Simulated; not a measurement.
# C₃H₆FN: trial inputs and their diagnosis

Aim: try 3 inputs for C₃H₆FN as typed, read how each ends, and find what has to change.

Computed with an electronic-structure code, Gaussian basis. Level: the settings change from run to run.

**1. The relaxed structure**

An earlier PBE0-D4 in a triple-zeta def2 set relaxation fixed the geometry.

11 atoms, charge 0, spin multiplicity 1.

Atoms are counted from 1 here; the program's logs count them from 0.

Bond lengths: C1–C2 1.517 Å, C1–H6 1.092 Å, C1–H7 1.092 Å, C1–H8 1.091 Å, C2–N3 1.448 Å, C2–H9 1.095 Å, C2–H10 1.095 Å, N3–C4 1.238 Å, C4–F5 1.350 Å, C4–H11 1.086 Å. Angles: C2–C1–H6 110.3°, C2–C1–H7 110.8°, C2–C1–H8 110.6°, H6–C1–H7 108.2°, H6–C1–H8 108.7°, H7–C1–H8 108.1°, C1–C2–N3 110.0°, C1–C2–H9 109.3°, C1–C2–H10 110.5°, N3–C2–H9 106.7°, N3–C2–H10 112.7°, H9–C2–H10 107.5°, C2–N3–C4 121.8°, N3–C4–F5 125.4°, N3–C4–H11 124.1°, F5–C4–H11 110.5°.

As a file:

```xyz
11
C3H6FN
C    -0.9981    0.6187    0.9823
C     0.3759    0.2466    0.4565
N     0.3053   -1.0025   -0.2729
C     0.6950   -1.0971   -1.4447
F     1.2293   -0.0947   -2.1737
H    -0.9380    1.5186    1.5979
H    -1.6891    0.8139    0.1595
H    -1.4105   -0.1913    1.5864
H     1.0525    0.0798    1.3005
H     0.7915    1.0630   -0.1425
H     0.6514   -2.0119   -2.0287
```

**2. Try 1**

Input file in.yaml:

```yaml
crystal:
  periodic: [false, false, false]
  atoms:
    - {symbol: C, position_ang: [-1.012184, 0.624433, 0.979734]}
    - {symbol: C, position_ang: [0.368145, 0.249239, 0.420475]}
    - {symbol: N, position_ang: [0.262368, -1.002406, -0.260537]}
    - {symbol: C, position_ang: [0.742618, -1.091141, -1.426645]}
    - {symbol: F, position_ang: [1.152722, -0.096211, -2.158432]}
    - {symbol: H, position_ang: [-0.921780, 1.498315, 1.596643]}
    - {symbol: H, position_ang: [-1.737583, 0.841314, 0.213087]}
    - {symbol: H, position_ang: [-1.360059, -0.221368, 1.550512]}
    - {symbol: H, position_ang: [1.047263, 0.083829, 1.317938]}
    - {symbol: H, position_ang: [0.778602, 1.062891, -0.128755]}
    - {symbol: H, position_ang: [0.698064, -1.993915, -2.038223]}
basis:
  gaussian: {orbitals: cc-pVTZ, nuclear_model: gaussian, point_charges: [{charge: 2.00, position_ang: [3.753, -0.417, -0.200]}]}
hamiltonian: {xc: {name: CCSD(T)}}
accuracy: high
output: {forces: true}
```

On the command line:

```bash
> dft run in.yaml --threads 4 --pin off --events-out ev --progress --plain --max-ram 10444MiB
```

The program printed:

```text
Error: YAML parse error: error: line 17 column 19: hamiltonian.xc: no functional is named "CCSD(T)"; the names, which are not case-sensitive, are SVWN5, SPW92, PBE, PBE0, PBEsol, revPBE, revPBE0, RPBE, rPW86-PBE, HSE06, wPBEh, LC-wPBE, HISS, HF, BLYP, B3LYP, B3LYP5, BHLYP, CAM-B3LYP, r2SCAN, r2SCANh, r2SCAN0, r2SCAN50, B97, wB97, wB97X, wB97X-V, B97M-V, wB97M-V, B2PLYP, B2GP-PLYP, PBE0-DH, PBE-QIDH
  --> <input>:17:19
   |
15 | basis:
16 |   gaussian: {orbitals: cc-pVTZ, nuclear_model: gaussian, point_charges: [{charge: 2…
17 | hamiltonian: {xc: {name: CCSD(T)}}
   |                   ^ hamiltonian.xc: no functional is named "CCSD(T)"; the names, which are not case-sensitive, are SVWN5, SPW92, PBE, PBE0, PBEsol, revPBE, revPBE0, RPBE, rPW86-PBE, HSE06, wPBEh, LC-wPBE, HISS, HF, BLYP, B3LYP, B3LYP5, BHLYP, CAM-B3LYP, r2SCAN, r2SCANh, r2SCAN0, r2SCAN50, B97, wB97, wB97X, wB97X-V, B97M-V, wB97M-V, B2PLYP, B2GP-PLYP, PBE0-DH, PBE-QIDH
18 | accuracy: high
19 | output: {forces: true}
   |
```

Wall time 0.05 s (4 threads of AMD EPYC 9R45, shared host).

Diagnosis: The program refused the input. The method's name isn't one that the program takes here. Its coordinates are also moved off the relaxed structure (shortest distance 1.06 Å, against 1.09 Å), and have to be restored too. Fix: set xc to hf, put the coupled-cluster method under correlation, and drop any dispersion key, and remove the point charge.

**3. Try 2**

Input file in.yaml:

```yaml
crystal:
  periodic: [false, false, false]
  atoms:
    - {symbol: C, position_ang: [-0.998129, 0.618653, 0.982300]}
    - {symbol: C, position_ang: [0.375890, 0.246582, 0.456539]}
    - {symbol: N, position_ang: [0.305314, -1.002526, -0.272905]}
    - {symbol: C, position_ang: [0.694972, -1.097077, -1.444692]}
    - {symbol: F, position_ang: [1.229349, -0.094699, -2.173737]}
    - {symbol: H, position_ang: [-0.937954, 1.518573, 1.597940]}
    - {symbol: H, position_ang: [-1.689112, 0.813911, 0.159509]}
    - {symbol: H, position_ang: [-1.410528, -0.191313, 1.586362]}
    - {symbol: H, position_ang: [1.052538, 0.079798, 1.300546]}
    - {symbol: H, position_ang: [0.791458, 1.063020, -0.142492]}
    - {symbol: H, position_ang: [0.651404, -2.011920, -2.028670]}
basis:
  gaussian: {orbitals: aug-cc-pVDZ}
magnetization: {spin_polarized: true, initial_magnetization: 2}
hamiltonian: {xc: {name: M06-2X}}
accuracy: high
```

Launched as before.

The program printed:

```text
Error: YAML parse error: error: line 18 column 19: hamiltonian.xc: no functional is named "M06-2X"; the names, which are not case-sensitive, are SVWN5, SPW92, PBE, PBE0, PBEsol, revPBE, revPBE0, RPBE, rPW86-PBE, HSE06, wPBEh, LC-wPBE, HISS, HF, BLYP, B3LYP, B3LYP5, BHLYP, CAM-B3LYP, r2SCAN, r2SCANh, r2SCAN0, r2SCAN50, B97, wB97, wB97X, wB97X-V, B97M-V, wB97M-V, B2PLYP, B2GP-PLYP, PBE0-DH, PBE-QIDH
  --> <input>:18:19
   |
16 |   gaussian: {orbitals: aug-cc-pVDZ}
17 | magnetization: {spin_polarized: true, initial_magnetization: 2}
18 | hamiltonian: {xc: {name: M06-2X}}
   |                   ^ hamiltonian.xc: no functional is named "M06-2X"; the names, which are not case-sensitive, are SVWN5, SPW92, PBE, PBE0, PBEsol, revPBE, revPBE0, RPBE, rPW86-PBE, HSE06, wPBEh, LC-wPBE, HISS, HF, BLYP, B3LYP, B3LYP5, BHLYP, CAM-B3LYP, r2SCAN, r2SCANh, r2SCAN0, r2SCAN50, B97, wB97, wB97X, wB97X-V, B97M-V, wB97M-V, B2PLYP, B2GP-PLYP, PBE0-DH, PBE-QIDH
19 | accuracy: high
   |
```

Wall time 0.05 s (4 threads of AMD EPYC 9R45, shared host).

What is wrong: Refused before any calculation. The method's name isn't one that the program takes here. It also asks for charge 0 and multiplicity 3, another species or state than the molecule above. To mend it, name a functional that the program knows, and set charge and spin to those of the species named.

**4. Try 3**

Input file in.yaml:

```yaml
crystal:
  periodic: [false, false, false]
  atoms:
    - {symbol: C, position_ang: [-2.195883, 1.361036, 2.161060]}
    - {symbol: C, position_ang: [0.826957, 0.542480, 1.004386]}
    - {symbol: N, position_ang: [0.671691, -2.205556, -0.600392]}
    - {symbol: C, position_ang: [1.528939, -2.413569, -3.178322]}
    - {symbol: F, position_ang: [2.704567, -0.208339, -4.782222]}
    - {symbol: H, position_ang: [-2.063500, 3.340861, 3.515468]}
    - {symbol: H, position_ang: [-3.716047, 1.790604, 0.350921]}
    - {symbol: H, position_ang: [-3.103162, -0.420889, 3.489997]}
    - {symbol: H, position_ang: [2.315583, 0.175555, 2.861201]}
    - {symbol: H, position_ang: [1.741207, 2.338644, -0.313483]}
    - {symbol: H, position_ang: [1.433089, -4.426223, -4.463075]}
basis:
  gaussian: {orbitals: "6-31++G**"}
magnetization: {spin_polarized: true, initial_magnetization: 2}
hamiltonian: {xc: {name: PBEsol}}
scf: {lower_state_search: off}
output: {forces: true}
```

Same command.

The program printed (excerpt; [...] marks lines left out):

```text
Functional definition: PBEsol
  name "PBEsol"
  cite "Perdew et al., Phys. Rev. Lett. 100, 136406 (2008) doi:10.1103/PhysRevLett.100.136406"
  cite "Perdew, Burke & Ernzerhof, Phys. Rev. Lett. 77, 3865 (1996) doi:10.1103/PhysRevLett.77.3865"
  parent pbesol
[...]
1304 factors; their error is unknown
[...]
mean field -7334.85584490 eV, -269.5509805563 hartree, gradient 2.5e-6 eV, S^2 6.318213; 0 other end points of the search recorded, 0 dependent functions left out
[...]
reference -7334.85601271 eV, -269.5509867232 hartree; 21, 19 occupied and 110, 112 virtual orbitals, 1304 factors
Total energy: -7334.85601271 eV, -269.5509867232 hartree
Atom 0 at    -2.195883     1.361036     2.161060 Å, force    -0.521884     0.155455     0.326429 eV/Å
Atom 1 at     0.826957     0.542480     1.004386 Å, force     0.982320     0.583131     0.381766 eV/Å
Atom 2 at     0.671691    -2.205556    -0.600392 Å, force     0.242700     0.183701    -0.545038 eV/Å
Atom 3 at     1.528939    -2.413569    -3.178322 Å, force     0.121928    -0.065943    -0.392626 eV/Å
Atom 4 at     2.704567    -0.208339    -4.782222 Å, force    -0.395953    -0.726505     0.555277 eV/Å
Atom 5 at    -2.063500     3.340861     3.515468 Å, force    -0.073439    -0.882759    -0.622999 eV/Å
Atom 6 at    -3.716047     1.790604     0.350921 Å, force     0.640135    -0.165232     0.759042 eV/Å
Atom 7 at    -3.103162    -0.420889     3.489997 Å, force     0.426528     0.810322    -0.615222 eV/Å
Atom 8 at     2.315583     0.175555     2.861201 Å, force    -0.913169     0.173799    -1.001215 eV/Å
Atom 9 at     1.741207     2.338644    -0.313483 Å, force    -0.553029    -0.903582     0.630941 eV/Å
Atom 10 at     1.433089    -4.426223    -4.463075 Å, force     0.043863     0.837613     0.523647 eV/Å
Dipole moment:    -0.380045    -0.125352     1.109488 e Å
Checks for a lower state left out: stability, starts, cluster_reference, orbital_swaps, neighbouring_geometries, increment
```

It took 1.8 s on 4 threads of AMD EPYC 9R45, shared host.

**Diagnosis.** It ended without an error, which proves nothing about the input. The geometry is stretched to more than twice its size. The shortest distance is 2.39 Å (C4–H11), against 1.09 Å in the relaxed molecule. It also asks for charge 0 and multiplicity 3, another species or state than the molecule above. Its energy is no property of the relaxed molecule. Cure: use the relaxed coordinates, and set charge and spin to those of the species named.

**5. How the tries ended**

| try | level | ended | cause | time |
| --- | --- | --- | --- | --- |
| 1 | CCSD(T)/cc-pVTZ | refused | the method's name isn't one that the program takes here | 0.05 s |
| 2 | M06-2X/aug-cc-pVDZ | refused | the method's name isn't one that the program takes here | 0.05 s |
| 3 | PBEsol/6-31++G** | converged | the geometry is stretched to more than twice its size | 1.8 s |

2 refused, 1 converged. A refusal costs next to no computing time. The dangerous case is the input that converges on a wrong geometry, charge, spin, basis or grid: often only a look at the input shows it.
